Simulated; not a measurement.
# RPA@PBE/def2-TZVPP run of CH3Cl (chloromethane)

Aim: the vertical ionisation energy of CH3Cl (chloromethane) at RPA@PBE/def2-TZVPP, from 2 runs. 

Program for the calculation: unnamed code.

44 further runs of the same task are left out: 44 set aside as unsound or not needed.

**The experiment to reproduce.**

From NIST CCCBDB, for the gas: vertical ionisation energy 11.29 eV.

The runs below are set against these values where they give the same quantity.

## (1) The structure to begin with

CH3Cl: 5 atoms, total charge 0, spin state singlet. As SMILES, `CCl`. The coordinates come from a PBE0-D4/def2-TZVP relaxation.

Bond lengths: C1–Cl2 1.773 Å, C1–H3 1.087 Å, C1–H4 1.088 Å, C1–H5 1.088 Å. Angles: Cl2–C1–H3 108.7°, Cl2–C1–H4 108.7°, Cl2–C1–H5 108.6°, H3–C1–H4 110.3°, H3–C1–H5 110.3°, H4–C1–H5 110.3°.

## (2) The energy at RPA@PBE/def2-TZVPP

Contents of molecule.yaml:

```yaml
crystal:
  periodic: [false, false, false]
  atoms:
    - {symbol: C, position_ang: [-0.120900, 0.010000, 0.051300]}
    - {symbol: Cl, position_ang: [1.469400, -0.290800, -0.672500]}
    - {symbol: H, position_ang: [-0.284800, -0.715400, 0.844700]}
    - {symbol: H, position_ang: [-0.880000, -0.097100, -0.720100]}
    - {symbol: H, position_ang: [-0.133800, 1.019700, 0.455100]}
basis:
  gaussian:
    orbitals: def2-TZVPP
total_charge: 0
hamiltonian:
  xc: {name: PBE}
correlation:
  method: rpa
  frozen_orbitals: {C: 1, Cl: 5, H: 0}
accuracy: high
```

Command:

```bash
$ dft run molecule.yaml --threads 1 --pin off --max-ram 3480MiB --events-out events.jsonl --progress --plain --runs-dir runs
```

Standard output:

```text
Warning: RAYON_NUM_THREADS=1 ignored (pool sized by the plan → 1); use --threads N
Functional definition: PBE
  name "PBE"
  parameter kappa = 0.804
  parameter beta = 0.06672455060314922
  exchange = pbe_x(kappa = kappa, mu = beta*pi^2/3)
  correlation = pbe_c(beta = beta)
1908 factors; integrals over basis functions are off by at most 4.0e-9 eV
mean field evaluation 1: about -13596.8274 eV, gradient 5.1e1 eV
mean field evaluation 2: about -13596.8241 eV, gradient 5.1e1 eV
mean field evaluation 4: about -13602.5259 eV, gradient 9.9e0 eV
mean field evaluation 8: about -13602.7218 eV, gradient 3.6e-1 eV
mean field evaluation 16: about -13602.7222 eV, gradient 9.7e-6 eV
mean field -13602.72219641 eV, -499.8908204617 hartree, gradient 7.0e-8 eV, S^2 0.000000; 0 other end points of the search recorded, 0 dependent functions left out
6 core orbitals not correlated: weight in the atoms' cores, before any rotation towards them, 1.000 or more for the frozen orbitals, at most 0.000 for the correlated occupied ones
reference -13581.76192583 eV, -499.1205447255 hartree; 7, 7 occupied and 102, 102 virtual orbitals, 1908 factors
Total energy: -13598.98756522 eV, -499.7535752972 hartree
```

Wall time 8.4 s (1 thread of Arm Neoverse V2, shared host); peak memory 0.38 GiB.

## (3) The doublet cation

Contents of in.yaml:

```yaml
crystal:
  periodic: [false, false, false]
  atoms:
    - {symbol: C, position_ang: [-0.120900, 0.010000, 0.051300]}
    - {symbol: Cl, position_ang: [1.469400, -0.290800, -0.672500]}
    - {symbol: H, position_ang: [-0.284800, -0.715400, 0.844700]}
    - {symbol: H, position_ang: [-0.880000, -0.097100, -0.720100]}
    - {symbol: H, position_ang: [-0.133800, 1.019700, 0.455100]}
basis:
  gaussian: {orbitals: def2-TZVPP}
total_charge: 1
magnetization: {spin_polarized: true, initial_magnetization: 1}
hamiltonian: {xc: {name: PBE}}
correlation: {method: rpa, frozen_orbitals: {C: 1, Cl: 5, H: 0}}
accuracy: high
```

Command:

```bash
$ dft run in.yaml --threads 1 --pin off --max-ram 3480MiB --events-out events.jsonl --progress --plain --runs-dir runs
```

Standard output, cut to the lines that bear on the results:

```text
Warning: RAYON_NUM_THREADS=1 ignored (pool sized by the plan → 1); use --threads N
[... 2 set-up lines as earlier in the session ...]
[...]
1908 factors; integrals over basis functions are off by at most 4.0e-9 eV
[...]
mean field -13591.65130634 eV, -499.4839727557 hartree, gradient 4.7e-8 eV, S^2 0.752504; 4 other end points of the search recorded, 0 dependent functions left out
6 core orbitals not correlated: weight in the atoms' cores, before any rotation towards them, 1.000 or more for the frozen orbitals, at most 0.000 for the correlated occupied ones
reference -13571.07438519 eV, -498.7277848511 hartree; 7, 6 occupied and 102, 103 virtual orbitals, 1908 factors
Total energy: -13587.63424171 eV, -499.3363483535 hartree
```

Wall time 50 s (1 thread of Arm Neoverse V2, shared host); peak memory 0.49 GiB.

## (4) Outcome

Level: RPA@PBE/def2-TZVPP, 6 core orbitals frozen.

```
                                          quantity          value
                       singlet CH3Cl: total energy  -499.75358 Eh
   singlet CH3Cl: RPA correlation energy (valence)     -633.0 mEh
                      doublet cation: total energy  -499.33635 Eh
  doublet cation: RPA correlation energy (valence)     -608.6 mEh
 doublet cation: ⟨S²⟩ of the reference determinant          0.753
vertical ionisation energy (to the doublet cation)      11.353 eV
```

In words: The vertical ionisation energy comes to 11.35 eV (1095 kJ/mol). The measured vertical value is 11.29 eV (NIST CCCBDB): this level is 0.06 eV (0.6 %) too high.
